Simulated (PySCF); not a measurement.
Level of theory: PBE0-D4/def2-TZVP run with PySCF.

```python
import json, numpy as np
from pyscf import gto, dft
from fastk import lowrank_exchange
atoms = """
C      1.114027     0.078795     0.137006
O      0.187735     0.483340    -0.830416
C     -1.092030    -0.022162    -0.576948
H      0.830712     0.430110     1.139879
H      1.210234    -1.016186     0.171698
H      2.080079     0.509478    -0.127673
H     -1.478931     0.324413     0.392400
H     -1.099406    -1.121883    -0.575780
H     -1.752424     0.334090    -1.368001
"""
def scf(charge, spin, dm0=None):
    mol = gto.M(atom=atoms, basis='def2-tzvp', ecp={}, charge=charge, spin=spin, verbose=4, max_memory=5040)
    mf = dft.KS(mol, xc='pbe0').density_fit(auxbasis="def2-universal-jkfit")
    mf.disp = 'd4'
    mf.grids.level = 3
    mf.conv_tol = 1e-8
    mf.max_cycle = 60
    mf.kernel(dm0)
    if not mf.converged:
        mf = mf.newton().run(mf.mo_coeff, mf.mo_occ).undo_soscf()
    return mf
mf = scf(0, 0)
lowrank_exchange(mf)  # same exchange matrices as the stock routine, built faster for response steps
e, occ = np.ravel(mf.mo_energy), np.ravel(mf.mo_occ)
ev = 27.211386245988
occupied, empty = np.sort(e[occ > 0]) * ev, np.sort(e[occ == 0]) * ev
print("highest occupied levels (eV):", np.round(occupied[-6:], 3))
print("lowest empty levels (eV):", np.round(empty[:6], 3))
res = dict(converged=bool(mf.converged), energy=mf.e_tot, dispersion=float(mf.get_dispersion()) if mf.do_disp() else 0.0, nlc=bool(mf.do_nlc()), nao=mf.mol.nao, cycles=mf.cycles,
           occupied=occupied[-8:].tolist(), empty=empty[:8].tolist(), dipole=mf.dip_moment().tolist(), s2=float(mf.spin_square()[0]),
           mulliken=mf.mulliken_pop(verbose=3)[1].tolist(), meta_lowdin=mf.mulliken_meta(verbose=3)[1].tolist())
mf.grids = dft.gen_grid.Grids(mf.mol).set(level=1).build()  # coarser grid for the response steps
res["stable_to_uks"] = bool(mf.stability(internal=False, external=True, return_status=True)[3])
for singlet, n in ((True, 6), (False, 3)):
    td = mf.TDA(); td.singlet = singlet; td.nstates = n; td.conv_tol = 1e-4; td.kernel(); td.analyze(verbose=3)
    res["singlets" if singlet else "triplets"] = dict(e=(td.e * ev).tolist(), converged=np.ravel(td.converged).tolist(), f=td.oscillator_strength().tolist() if singlet else None)
dm = mf.make_rdm1()
res["vertical"] = []
for charge, spin in [(1, 1)]:
    ion = scf(charge, spin, np.array([dm / 2, dm / 2]) if dm.ndim == 2 else dm.sum(0))
    res["vertical"].append(dict(charge=charge, spin=spin, energy=ion.e_tot, converged=bool(ion.converged), s2=float(ion.spin_square()[0]), homo=float(np.ravel(ion.mo_energy)[np.ravel(ion.mo_occ) > 0].max() * ev)))
json.dump(res, open("result.json", "w"))
```

Output (fastk is a local helper that only speeds up exchange builds; the second block of atomic charges is the meta-Löwdin one):

```
nuclear repulsion = 84.3475214992839
number of shells = 57
number of NR pGTOs = 186
number of NR cGTOs = 129
basis = def2-tzvp
ecp = {}

******** <class 'pyscf.df.df_jk.DFRKS'> ********
method = DFRKS
initial guess = minao
damping factor = 0
level_shift factor = 0
DIIS = <class 'pyscf.scf.diis.CDIIS'>
diis_start_cycle = 1
diis_space = 8
diis_damp = 0
SCF conv_tol = 1e-08
SCF conv_tol_grad = None
SCF max_cycles = 60
direct_scf = False
XC library pyscf.dft.libxc version 7.1.2
    S. Lehtola, C. Steigemann, M. J. T. Oliveira, and M. A. L. Marques,  SoftwareX 7, 1–5 (2018)
XC functionals = pbe0
    C. Adamo and V. Barone,  J. Chem. Phys. 110, 6158 (1999)
    M. Ernzerhof and G. E. Scuseria,  J. Chem. Phys. 110, 5029 (1999)
radial grids:
    Treutler-Ahlrichs [JCP 102, 346 (1995); DOI:10.1063/1.469408] (M4) radial grids

becke partition: Becke, JCP 88, 2547 (1988); DOI:10.1063/1.454033
grids dens level: 3
symmetrized grids: False
small_rho_cutoff = 0
Initial guess from minao.
tot grids = 101168
******** <class 'pyscf.df.df.DF'> ********
auxbasis = def2-universal-jkfit
Calc dispersion correction with DFTD4.
Parameters: xc=pbe0, atm=True
init E= -155.025722927023
  HOMO = -0.335788788270776  LUMO = 0.00971661969567705  gap/eV = 9.40168
cycle= 1 E= -154.855471350438  delta_E= 0.17  |g|= 0.518  |ddm|= 1.89
  HOMO = -0.153986453753557  LUMO = 0.0570401837095247  gap/eV = 5.74233
cycle= 2 E= -154.787676799006  delta_E= 0.0678  |g|= 0.804  |ddm|= 0.984
  HOMO = -0.27259906488808  LUMO = 0.0529549238944753  gap/eV = 8.85878
cycle= 3 E= -154.905641737577  delta_E= -0.118  |g|= 0.0528  |ddm|= 0.656
  HOMO = -0.273858627915544  LUMO = 0.0505014518829121  gap/eV = 8.82629
cycle= 4 E= -154.906067961737  delta_E= -0.000426  |g|= 0.0204  |ddm|= 0.0341
  HOMO = -0.272135578790483  LUMO = 0.0515325306437546  gap/eV = 8.80746
cycle= 5 E= -154.906160654136  delta_E= -9.27e-05  |g|= 0.00496  |ddm|= 0.0146
  HOMO = -0.272737445362807  LUMO = 0.0513225518577869  gap/eV = 8.81812
cycle= 6 E= -154.906165928248  delta_E= -5.27e-06  |g|= 0.000448  |ddm|= 0.0037
  HOMO = -0.272689530601578  LUMO = 0.0513587625967702  gap/eV = 8.81780
cycle= 7 E= -154.906165979318  delta_E= -5.11e-08  |g|= 8.79e-05  |ddm|= 0.000465
  HOMO = -0.272687355384868  LUMO = 0.0513554123160382  gap/eV = 8.81765
cycle= 8 E= -154.906165981546  delta_E= -2.23e-09  |g|= 6.84e-06  |ddm|= 8.04e-05
  HOMO = -0.272687383967295  LUMO = 0.051356022372854  gap/eV = 8.81767
Extra cycle  E= -154.906165981561  delta_E= -1.48e-11  |g|= 2.81e-06  |ddm|= 1.47e-05
converged SCF energy = -154.906165981561
highest occupied levels (eV): [-13.322 -13.297 -11.052 -10.56   -9.137  -7.42 ]
lowest empty levels (eV): [1.397 2.497 2.571 3.146 3.265 3.829]
Calc dispersion correction with DFTD4.
Parameters: xc=pbe0, atm=True
Dipole moment(X, Y, Z, Debye): -0.27510, -0.70824,  0.95015
 ** Mulliken atomic charges  **
charge of    0C =     -0.20146
charge of    1O =     -0.28293
charge of    2C =     -0.20146
charge of    3H =      0.10483
charge of    4H =      0.10483
charge of    5H =      0.13327
charge of    6H =      0.10484
charge of    7H =      0.10483
charge of    8H =      0.13326
 ** Mulliken atomic charges  **
charge of    0C =     -0.12564
charge of    1O =     -0.37927
charge of    2C =     -0.12564
charge of    3H =      0.09392
charge of    4H =      0.09392
charge of    5H =      0.12743
charge of    6H =      0.09392
charge of    7H =      0.09392
charge of    8H =      0.12743
tot grids = 30376
rhf_real2complex: lowest eigs of H = [0.26772524 0.29824136 0.31348893]
<class 'pyscf.df.df_jk.DFRKS'> wavefunction is stable in the real -> complex stability analysis
rhf_external: lowest eigs of H = [0.24913939 0.27098387 0.29396237]
<class 'pyscf.df.df_jk.DFRKS'> wavefunction is stable in the RHF/RKS -> UHF/UKS stability analysis

******** <class 'pyscf.tdscf.rks.TDA'> for <class 'pyscf.df.df_jk.DFRKS'> ********
nstates = 6 singlet
deg_eia_thresh = 1.000e-03
wfnsym = None
conv_tol = 0.0001
eigh lindep = 1e-12
eigh level_shift = 0
eigh max_cycle = 100

Excitation energies (eV)
[7.3945457  8.38452853 8.60853348 9.10490565 9.16126776 9.54255146]

** Singlet excitation energies and oscillator strengths **
Excited State   1:      7.39455 eV    167.67 nm  f=0.0591
Excited State   2:      8.38453 eV    147.87 nm  f=0.0419
Excited State   3:      8.60853 eV    144.02 nm  f=0.0000
Excited State   4:      9.10491 eV    136.17 nm  f=0.0252
Excited State   5:      9.16127 eV    135.34 nm  f=0.0092
Excited State   6:      9.54255 eV    129.93 nm  f=0.0897

******** <class 'pyscf.tdscf.rks.TDA'> for <class 'pyscf.df.df_jk.DFRKS'> ********
nstates = 3 triplet
deg_eia_thresh = 1.000e-03
wfnsym = None
conv_tol = 0.0001
eigh lindep = 1e-12
eigh level_shift = 0
eigh max_cycle = 100

Excitation energies (eV)
[7.08221952 7.80937825 8.32891263]

** Triplet excitation energies and oscillator strengths **
Excited State   1:      7.08222 eV    175.06 nm  f=0.0000
Excited State   2:      7.80938 eV    158.76 nm  f=0.0000
Excited State   3:      8.32891 eV    148.86 nm  f=0.0000

nuclear repulsion = 84.3475214992839
number of shells = 57
number of NR pGTOs = 186
number of NR cGTOs = 129
basis = def2-tzvp
ecp = {}

******** <class 'pyscf.df.df_jk.DFUKS'> ********
method = DFUKS
initial guess = minao
damping factor = 0
level_shift factor = 0
DIIS = <class 'pyscf.scf.diis.CDIIS'>
diis_start_cycle = 1
diis_space = 8
diis_damp = 0
SCF conv_tol = 1e-08
SCF conv_tol_grad = None
SCF max_cycles = 60
direct_scf = False
number electrons alpha = 13  beta = 12
XC library pyscf.dft.libxc version 7.1.2
    S. Lehtola, C. Steigemann, M. J. T. Oliveira, and M. A. L. Marques,  SoftwareX 7, 1–5 (2018)
XC functionals = pbe0
    C. Adamo and V. Barone,  J. Chem. Phys. 110, 6158 (1999)
    M. Ernzerhof and G. E. Scuseria,  J. Chem. Phys. 110, 5029 (1999)
radial grids:
    Treutler-Ahlrichs [JCP 102, 346 (1995); DOI:10.1063/1.469408] (M4) radial grids

becke partition: Becke, JCP 88, 2547 (1988); DOI:10.1063/1.454033
grids dens level: 3
symmetrized grids: False
small_rho_cutoff = 0
tot grids = 101168
******** <class 'pyscf.df.df.DF'> ********
auxbasis = def2-universal-jkfit
Calc dispersion correction with DFTD4.
Parameters: xc=pbe0, atm=True
init E= -154.905462443221
  alpha nocc = 13  HOMO = -0.272687330650182  LUMO = 0.05135574741605
  beta  nocc = 12  HOMO = -0.335789534555776  LUMO = -0.272687330650172

WARN: HOMO -0.272687330650182 >= LUMO -0.272687330650172

cycle= 1 E= -154.463935788271  delta_E= 0.442  |g|= 0.411  |ddm|= 0.559
  alpha nocc = 13  HOMO = -0.687091989834233  LUMO = -0.227326845414581
  beta  nocc = 12  HOMO = -0.684044495664421  LUMO = -0.592366850069542
  HOMO = -0.684044495664  LUMO = -0.59236685007  gap/eV = 2.49468
cycle= 2 E= -154.358809033958  delta_E= 0.105  |g|= 0.706  |ddm|= 0.558
  alpha nocc = 13  HOMO = -0.634032446400928  LUMO = -0.175960835129423
  beta  nocc = 12  HOMO = -0.640756726521811  LUMO = -0.482430250408221
  HOMO = -0.634032446401  LUMO = -0.482430250408  gap/eV = 4.12531
cycle= 3 E= -154.539448073964  delta_E= -0.181  |g|= 0.0726  |ddm|= 0.292
  alpha nocc = 13  HOMO = -0.618570706372496  LUMO = -0.16102052436224
  beta  nocc = 12  HOMO = -0.623651370265909  LUMO = -0.459204184893473
  HOMO = -0.618570706372  LUMO = -0.459204184893  gap/eV = 4.33658
cycle= 4 E= -154.541644929693  delta_E= -0.0022  |g|= 0.0284  |ddm|= 0.0528
  alpha nocc = 13  HOMO = -0.621521625945426  LUMO = -0.162035544779183
  beta  nocc = 12  HOMO = -0.624885113582853  LUMO = -0.454404426040647
  HOMO = -0.621521625945  LUMO = -0.454404426041  gap/eV = 4.54749
cycle= 5 E= -154.542135412725  delta_E= -0.00049  |g|= 0.008  |ddm|= 0.0207
  alpha nocc = 13  HOMO = -0.623725050157546  LUMO = -0.162627013512402
  beta  nocc = 12  HOMO = -0.625845693663666  LUMO = -0.453847027380725
  HOMO = -0.623725050158  LUMO = -0.453847027381  gap/eV = 4.62262
cycle= 6 E= -154.542184013341  delta_E= -4.86e-05  |g|= 0.00249  |ddm|= 0.00804
  alpha nocc = 13  HOMO = -0.624092786700233  LUMO = -0.162748993244449
  beta  nocc = 12  HOMO = -0.626235008638789  LUMO = -0.453872367174274
  HOMO = -0.6240927867  LUMO = -0.453872367174  gap/eV = 4.63193
cycle= 7 E= -154.5421880011  delta_E= -3.99e-06  |g|= 0.000352  |ddm|= 0.00235
  alpha nocc = 13  HOMO = -0.624110747670581  LUMO = -0.162757779099184
  beta  nocc = 12  HOMO = -0.626219388346811  LUMO = -0.453838540756585
  HOMO = -0.624110747671  LUMO = -0.453838540757  gap/eV = 4.63334
cycle= 8 E= -154.542188145372  delta_E= -1.44e-07  |g|= 8.74e-05  |ddm|= 0.00048
  alpha nocc = 13  HOMO = -0.624105224244456  LUMO = -0.162755195107799
  beta  nocc = 12  HOMO = -0.626221431776924  LUMO = -0.453837060409555
  HOMO = -0.624105224244  LUMO = -0.45383706041  gap/eV = 4.63323
cycle= 9 E= -154.54218815187  delta_E= -6.5e-09  |g|= 2.33e-05  |ddm|= 0.00011
  alpha nocc = 13  HOMO = -0.624103350549458  LUMO = -0.162753954776559
  beta  nocc = 12  HOMO = -0.626217262456627  LUMO = -0.453836199535562
  HOMO = -0.624103350549  LUMO = -0.453836199536  gap/eV = 4.63321
Extra cycle  E= -154.542188152269  delta_E= -3.99e-10  |g|= 1.01e-05  |ddm|= 2.63e-05
converged SCF energy = -154.542188152269  <S^2> = 0.75494526  2S+1 = 2.0049392
```

Cost: very roughly 70 core-seconds.
